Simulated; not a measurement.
# C5H8: single points with varied inputs

How do the results and run time of C5H8 respond when the settings are drawn wide?

Computed with an electronic-structure code, Gaussian basis. Level: the settings change from run to run.

## 1. The geometry

The structure was relaxed beforehand with PBE0-D4 in a triple-zeta def2 set.

13 atoms, charge 0, spin multiplicity 1.

Atoms are counted from 1 here; the program's logs count them from 0.

Bond lengths: C1–C2 1.473 Å, C1–C3 1.473 Å, C1–C4 1.473 Å, C1–C5 1.473 Å, C2–C3 1.518 Å, C2–H6 1.084 Å, C2–H7 1.084 Å, C3–H8 1.084 Å, C3–H9 1.084 Å, C4–C5 1.518 Å, C4–H10 1.084 Å, C4–H11 1.084 Å, C5–H12 1.084 Å, C5–H13 1.084 Å. Angles: C2–C1–C3 62.1°, C2–C1–C4 137.3°, C2–C1–C5 137.3°, C3–C1–C4 137.3°, C3–C1–C5 137.3°, C4–C1–C5 62.1°, C1–C2–C3 59.0°, C1–C2–H6 118.5°, C1–C2–H7 118.5°, C3–C2–H6 117.5°, C3–C2–H7 117.5°, H6–C2–H7 114.7°, C1–C3–C2 59.0°, C1–C3–H8 118.5°, C1–C3–H9 118.5°, C2–C3–H8 117.5°, C2–C3–H9 117.5°, H8–C3–H9 114.7° and more.

## 2. B2GP-PLYP/def2-mTZVP

Options: a point charge of 1.00 e beside it, relativity set to scalar.

Contents of in.yaml:

```yaml
crystal:
  periodic: [false, false, false]
  atoms:
    - {symbol: C, position_ang: [-0.000000, -0.000000, 0.000000]}
    - {symbol: C, position_ang: [-0.000000, 0.759066, 1.262013]}
    - {symbol: C, position_ang: [0.000000, -0.759066, 1.262013]}
    - {symbol: C, position_ang: [0.759066, -0.000000, -1.262013]}
    - {symbol: C, position_ang: [-0.759066, -0.000000, -1.262013]}
    - {symbol: H, position_ang: [-0.912914, 1.260493, 1.563227]}
    - {symbol: H, position_ang: [0.912914, 1.260493, 1.563227]}
    - {symbol: H, position_ang: [-0.912914, -1.260493, 1.563227]}
    - {symbol: H, position_ang: [0.912914, -1.260493, 1.563227]}
    - {symbol: H, position_ang: [1.260493, -0.912914, -1.563227]}
    - {symbol: H, position_ang: [1.260493, 0.912914, -1.563227]}
    - {symbol: H, position_ang: [-1.260493, -0.912914, -1.563227]}
    - {symbol: H, position_ang: [-1.260493, 0.912914, -1.563227]}
basis:
  gaussian: {orbitals: def2-mTZVP, point_charges: [{charge: 1.00, position_ang: [6.256, -0.355, -0.102]}]}
hamiltonian: {xc: {name: B2GP-PLYP}, pseudopotentials: {relativity: scalar}}
output: {forces: true}
```

Run with:

```console
> dft run in.yaml --threads 2 --pin off --events-out ev --progress --plain --max-ram 32768MiB --backend cpu
```

The log of the run (excerpt; [...] marks lines left out):

```text
Functional definition: B2GP-PLYP
  name "B2GP-PLYP"
  cite "Karton, Tarnopolsky, Lamère, Schatz & Martin, J. Phys. Chem. A 112, 12868 (2008) doi:10.1021/jp801805p"
  cite "Becke, Phys. Rev. A 38, 3098 (1988) doi:10.1103/PhysRevA.38.3098"
  cite "Lee, Yang & Parr, Phys. Rev. B 37, 785 (1988) doi:10.1103/PhysRevB.37.785"
[...]
1163 factors; integrals over basis functions are off by at most 1.2e-3 eV
[...]
mean field -5301.19698790 eV, -194.8153960249 hartree, gradient 7.4e-6 eV, S^2 0.000000; 0 other end points of the search recorded, 0 dependent functions left out
5 core orbitals not correlated: weight in the atoms' cores, before any rotation towards them, 1.000 or more for the frozen orbitals, at most 0.000 for the correlated occupied ones
reference -5301.19712408 eV, -194.8154010294 hartree; 14, 14 occupied and 100, 100 virtual orbitals, 1163 factors
second order -21.36321336 eV of doubles, -0.00000000 eV of singles
[...]
Total energy: -5308.88788089 eV, -195.0980311292 hartree
Relativity: scalar
Atom 0 at    -0.000000    -0.000000     0.000000 Å, force    -0.077803     0.003558     0.015073 eV/Å
Atom 1 at    -0.000000     0.759066     1.262013 Å, force    -0.036359     0.250511     0.113538 eV/Å
Atom 2 at     0.000000    -0.759066     1.262013 Å, force    -0.050031    -0.249940     0.113605 eV/Å
Atom 3 at     0.759066    -0.000000    -1.262013 Å, force     0.352778     0.013139    -0.116326 eV/Å
Atom 4 at    -0.759066    -0.000000    -1.262013 Å, force    -0.259275    -0.004730    -0.083174 eV/Å
Atom 5 at    -0.912914     1.260493     1.563227 Å, force     0.145880    -0.063071    -0.029040 eV/Å
Atom 6 at     0.912914     1.260493     1.563227 Å, force    -0.111001    -0.032488    -0.009696 eV/Å
Atom 7 at    -0.912914    -1.260493     1.563227 Å, force     0.146981     0.059203    -0.027655 eV/Å
Atom 8 at     0.912914    -1.260493     1.563227 Å, force    -0.106808     0.031416    -0.004244 eV/Å
Atom 9 at     1.260493    -0.912914    -1.563227 Å, force    -0.080012     0.053789    -0.020033 eV/Å
Atom 10 at     1.260493     0.912914    -1.563227 Å, force    -0.077989    -0.062354    -0.014901 eV/Å
Atom 11 at    -1.260493    -0.912914    -1.563227 Å, force     0.086512     0.124652     0.033517 eV/Å
Atom 12 at    -1.260493     0.912914    -1.563227 Å, force     0.089393    -0.125279     0.032798 eV/Å
Dipole moment:    -0.181442     0.010845     0.009175 e Å
```

It took 8.5 s on 2 threads of AMD EPYC 7R13, shared host.

Largest force 0.372 eV/Å, dipole 0.87 D.

## 3. wB97M-V/aug-cc-pVTZ

Options: charge +1, multiplicity 2, restricted open-shell orbitals.

Changes to in.yaml since step 2:

```diff
@@ -17,4 +17,6 @@
 basis:
-  gaussian: {orbitals: def2-mTZVP, point_charges: [{charge: 1.00, position_ang: [6.256, -0.355, -0.102]}]}
-hamiltonian: {xc: {name: B2GP-PLYP}, pseudopotentials: {relativity: scalar}}
+  gaussian: {orbitals: aug-cc-pVTZ}
+total_charge: 1
+magnetization: {spin_polarized: false, initial_magnetization: 1}
+hamiltonian: {xc: {name: wB97M-V}}
 output: {forces: true}
```

Run with:

```console
> dft run in.yaml --threads 2 --pin off --events-out ev --progress --plain --max-ram 32768MiB --backend cuda --devices 0, --max-vram 18GiB
```

The log of the run (excerpt; [...] marks lines left out):

```text
Functional definition: wB97M-V
  name "wB97M-V"
  cite "Mardirossian & Head-Gordon, J. Chem. Phys. 144, 214110 (2016) doi:10.1063/1.4952647"
  cite "Becke, J. Chem. Phys. 107, 8554 (1997) doi:10.1063/1.475007"
  cite "Vydrov & Van Voorhis, J. Chem. Phys. 133, 244103 (2010) doi:10.1063/1.3521275"
  # Of w^i u^j: cxij and so on, Table III.
[...]
  gx(w, u) = 1 - cx + cx01*u + cx10*w
  gss(w, u) = css00 + css04*u^4 + css10*w + css20*w^2 + css43*w^4*u^3
  gos(w, u) = cos00 + cos10*w + (cos20 + cos21*u)*w^2 + (cos60 + cos61*u)*w^6
[...]
      + integral(e_c_pw_mod_opposite_spin*gos(b97_w_opposite, b97_u_opposite)) + vv10(b, c)
1497 factors; their error is unknown
633 factors; integrals over basis functions are off by at most 1.6e-5 eV
[...]
Atom 3 at     0.759066    -0.000000    -1.262013 Å, force     3.347131     0.000000     0.976169 eV/Å
Atom 4 at    -0.759066    -0.000000    -1.262013 Å, force    -3.347131     0.000000     0.976169 eV/Å
Atom 5 at    -0.912914     1.260493     1.563227 Å, force     0.021944    -0.235493     0.182164 eV/Å
Atom 6 at     0.912914     1.260493     1.563227 Å, force    -0.021944    -0.235493     0.182164 eV/Å
Atom 7 at    -0.912914    -1.260493     1.563227 Å, force     0.021944     0.235493     0.182164 eV/Å
Atom 8 at     0.912914    -1.260493     1.563227 Å, force    -0.021944     0.235493     0.182164 eV/Å
Atom 9 at     1.260493    -0.912914    -1.563227 Å, force    -0.235493     0.021944    -0.182163 eV/Å
Atom 10 at     1.260493     0.912914    -1.563227 Å, force    -0.235493    -0.021944    -0.182163 eV/Å
Atom 11 at    -1.260493    -0.912914    -1.563227 Å, force     0.235493     0.021944    -0.182163 eV/Å
Atom 12 at    -1.260493     0.912914    -1.563227 Å, force     0.235493    -0.021944    -0.182163 eV/Å
Dipole moment:    -0.000000    -0.000000     0.000000 e Å
```

It took 14 s on 1 × H100 (card shared with other runs) with 2 threads of AMD EPYC 7R13, shared host; peak host memory 1.2 GiB.

Largest force 3.487 eV/Å.

## 4. CAM-B3LYP/ANO-RCC-VTZP

Set apart from the defaults: charge +1, multiplicity 2, D3(BJ) with three-body dispersion, the search for lower states set to full.

Changes to in.yaml since step 3:

```diff
@@ -17,6 +17,7 @@
 basis:
-  gaussian: {orbitals: aug-cc-pVTZ}
+  gaussian: {orbitals: ANO-RCC-VTZP}
 total_charge: 1
-magnetization: {spin_polarized: false, initial_magnetization: 1}
-hamiltonian: {xc: {name: wB97M-V}}
+magnetization: {spin_polarized: true, initial_magnetization: 1}
+hamiltonian: {xc: {name: CAM-B3LYP}, dispersion: d3bjatm}
+scf: {lower_state_search: full}
 output: {forces: true}
```

Run with:

```console
> dft run in.yaml --threads 2 --pin off --events-out ev --progress --plain --max-ram 32768MiB --backend cpu
```

The log of the run (excerpt; [...] marks lines left out):

```text
Functional definition: CAM-B3LYP
  name "CAM-B3LYP"
  cite "Yanai, Tew & Handy, Chem. Phys. Lett. 393, 51 (2004) doi:10.1016/j.cplett.2004.06.011"
  cite "Iikura, Tsuneda, Yanai & Hirao, J. Chem. Phys. 115, 3540 (2001) doi:10.1063/1.1383587"
  cite "Becke, Phys. Rev. A 38, 3098 (1988) doi:10.1103/PhysRevA.38.3098"
  cite "Lee, Yang & Parr, Phys. Rev. B 37, 785 (1988) doi:10.1103/PhysRevB.37.785"
  cite "Vosko, Wilk & Nusair, Can. J. Phys. 58, 1200 (1980) doi:10.1139/p80-159"
[...]
  # Exact exchange under (alpha + beta erf(omega r))/r, Becke's under what is left of 1/r.
[...]
1519 factors; their error is unknown
530 factors; integrals over basis functions are off by at most 8.5e-6 eV
[...]
mean field -5304.66776296 eV, -194.9429446560 hartree, gradient 7.4e-6 eV, S^2 0.757433; 2 other end points of the search recorded, 0 dependent functions left out
[...]
Atom 3 at     0.759066    -0.000000    -1.262013 Å, force     3.127179     0.000000     1.086528 eV/Å
Atom 4 at    -0.759066    -0.000000    -1.262013 Å, force    -3.127179    -0.000000     1.086528 eV/Å
Atom 5 at    -0.912914     1.260493     1.563227 Å, force     0.036101    -0.230124     0.188308 eV/Å
Atom 6 at     0.912914     1.260493     1.563227 Å, force    -0.036101    -0.230124     0.188308 eV/Å
Atom 7 at    -0.912914    -1.260493     1.563227 Å, force     0.036101     0.230124     0.188308 eV/Å
Atom 8 at     0.912914    -1.260493     1.563227 Å, force    -0.036101     0.230124     0.188308 eV/Å
Atom 9 at     1.260493    -0.912914    -1.563227 Å, force    -0.230123     0.036101    -0.188307 eV/Å
Atom 10 at     1.260493     0.912914    -1.563227 Å, force    -0.230123    -0.036101    -0.188307 eV/Å
Atom 11 at    -1.260493    -0.912914    -1.563227 Å, force     0.230123     0.036101    -0.188307 eV/Å
Atom 12 at    -1.260493     0.912914    -1.563227 Å, force     0.230123    -0.036101    -0.188307 eV/Å
Dipole moment:     0.000000     0.000000     0.000001 e Å
```

It took 87 s on 2 threads of AMD EPYC 7R13, shared host; peak memory 1.7 GiB.

Largest force 3.311 eV/Å, ⟨S²⟩ 0.757.

## 5. SPW92/6-31G*

Changes to in.yaml since step 4:

```diff
@@ -17,7 +17,3 @@
 basis:
-  gaussian: {orbitals: ANO-RCC-VTZP}
-total_charge: 1
-magnetization: {spin_polarized: true, initial_magnetization: 1}
-hamiltonian: {xc: {name: CAM-B3LYP}, dispersion: d3bjatm}
-scf: {lower_state_search: full}
-output: {forces: true}
+  gaussian: {orbitals: "6-31G*"}
+hamiltonian: {xc: {name: SPW92}}
```

Same command.

The log of the run:

```text
Functional definition: SPW92
  name "SPW92"
  cite "Dirac, Proc. Camb. Phil. Soc. 26, 376 (1930) doi:10.1017/S0305004100016108"
  cite "Slater, Phys. Rev. 81, 385 (1951) doi:10.1103/PhysRev.81.385"
  cite "Perdew & Wang, Phys. Rev. B 45, 13244 (1992) doi:10.1103/PhysRevB.45.13244"
  exchange = slater_x
  correlation = pw_c
1179 factors; their error is unknown
mean field evaluation 1: about -5252.0274 eV, gradient 6.7e1 eV
mean field evaluation 2: about -5238.4511 eV, gradient 9.9e1 eV
mean field evaluation 4: about -5263.3792 eV, gradient 5.6e0 eV
mean field evaluation 8: about -5263.3512 eV, gradient 4.6e-2 eV
mean field evaluation 16: about -5263.3512 eV, gradient 4.5e-6 eV
mean field -5263.35121289 eV, -193.4245894460 hartree, gradient 4.5e-6 eV, S^2 0.000000; 0 other end points of the search recorded, 0 dependent functions left out
reference -5263.35123299 eV, -193.4245901849 hartree; 19, 19 occupied and 72, 72 virtual orbitals, 1179 factors
Total energy: -5263.35123299 eV, -193.4245901849 hartree
```

Run time: 1 s. Hardware: 2 threads of AMD EPYC 7R13, shared host.

## 6. rPW86-PBE/6-31G*

Options: D3(BJ) with three-body dispersion.

Changes to in.yaml since step 5:

```diff
@@ -18,2 +18,3 @@
   gaussian: {orbitals: "6-31G*"}
-hamiltonian: {xc: {name: SPW92}}
+hamiltonian: {xc: {name: rPW86-PBE}, dispersion: d3bjatm}
+output: {forces: true}
```

The command is unchanged.

The log of the run (excerpt; [...] marks lines left out):

```text
Functional definition: rPW86-PBE
  name "rPW86-PBE"
  cite "Murray, Lee & Langreth, J. Chem. Theory Comput. 5, 2754 (2009) doi:10.1021/ct900365q"
  cite "Perdew, Burke & Ernzerhof, Phys. Rev. Lett. 77, 3865 (1996) doi:10.1103/PhysRevLett.77.3865"
  parent pbe
[...]
1179 factors; their error is unknown
[...]
mean field -5325.80417616 eV, -195.7196935140 hartree, gradient 2.9e-5 eV, S^2 0.000000; 0 other end points of the search recorded, 0 dependent functions left out
[...]
reference -5325.80425682 eV, -195.7196964782 hartree; 19, 19 occupied and 72, 72 virtual orbitals, 1179 factors
Total energy: -5326.05069726 eV, -195.7287529974 hartree
Atom 0 at    -0.000000    -0.000000     0.000000 Å, force    -0.000000    -0.000000     0.000003 eV/Å
Atom 1 at    -0.000000     0.759066     1.262013 Å, force    -0.000000     0.337514     0.233322 eV/Å
[...]
Atom 3 at     0.759066    -0.000000    -1.262013 Å, force     0.337515    -0.000000    -0.233323 eV/Å
Atom 4 at    -0.759066    -0.000000    -1.262013 Å, force    -0.337515     0.000000    -0.233323 eV/Å
Atom 5 at    -0.912914     1.260493     1.563227 Å, force    -0.247063     0.186850     0.114260 eV/Å
Atom 6 at     0.912914     1.260493     1.563227 Å, force     0.247063     0.186850     0.114260 eV/Å
Atom 7 at    -0.912914    -1.260493     1.563227 Å, force    -0.247063    -0.186850     0.114260 eV/Å
Atom 8 at     0.912914    -1.260493     1.563227 Å, force     0.247063    -0.186850     0.114260 eV/Å
Atom 9 at     1.260493    -0.912914    -1.563227 Å, force     0.186851    -0.247064    -0.114260 eV/Å
Atom 10 at     1.260493     0.912914    -1.563227 Å, force     0.186851     0.247064    -0.114260 eV/Å
Atom 11 at    -1.260493    -0.912914    -1.563227 Å, force    -0.186851    -0.247064    -0.114260 eV/Å
Atom 12 at    -1.260493     0.912914    -1.563227 Å, force    -0.186851     0.247064    -0.114260 eV/Å
Dipole moment:    -0.000000    -0.000000    -0.000000 e Å
```

It took 3.8 s on 2 threads of AMD EPYC 7R13, shared host.

Largest force 0.410 eV/Å, dipole 0.00 D.

(Part 1 of 2 ends here.)
